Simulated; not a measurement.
System: CdCl2 (R-3m, No. 166). Method: r²SCAN (PAW).

Numerical settings: plane-wave cutoff 560 eV, 10×10×10 k mesh, Fermi–Dirac smearing 0.01 eV, scalar-relativistic PAW data made under PBE.

Cell (measured lattice):

Space group R-3m, hexagonal axes (No. 166); a = b = 3.850 Å, c = 17.460 Å, α = β = 90.00°, γ = 120.00°

```tsv
atom	site	symmetry	x	y	z
Cd	3a	-3m	0.0000	0.0000	0.0000
Cl	6c	3m	0.0000	0.0000	0.2500
```
(The calculation used a cell of 3 atoms; values per cell refer to that cell.)

**Question.** Give the computed band gap and smallest direct gap on the k points sampled.

**Answer.** 
- band gap: 4.05 eV
- smallest direct gap on the k points sampled: 4.25 eV

Measured, for comparison: band gap 5.7 eV (temperature not stated, no zero-point or thermal correction, compiled measured gap; kind and temperature not stated; as tabulated in Kothakonda et al. (2022), arXiv:2208.02841).

Note: cell and atoms aren't relaxed at this level (largest force component 0.20 eV/Å).

Spin–orbit coupling is not included.

Static lattice: no zero-point or thermal effects.
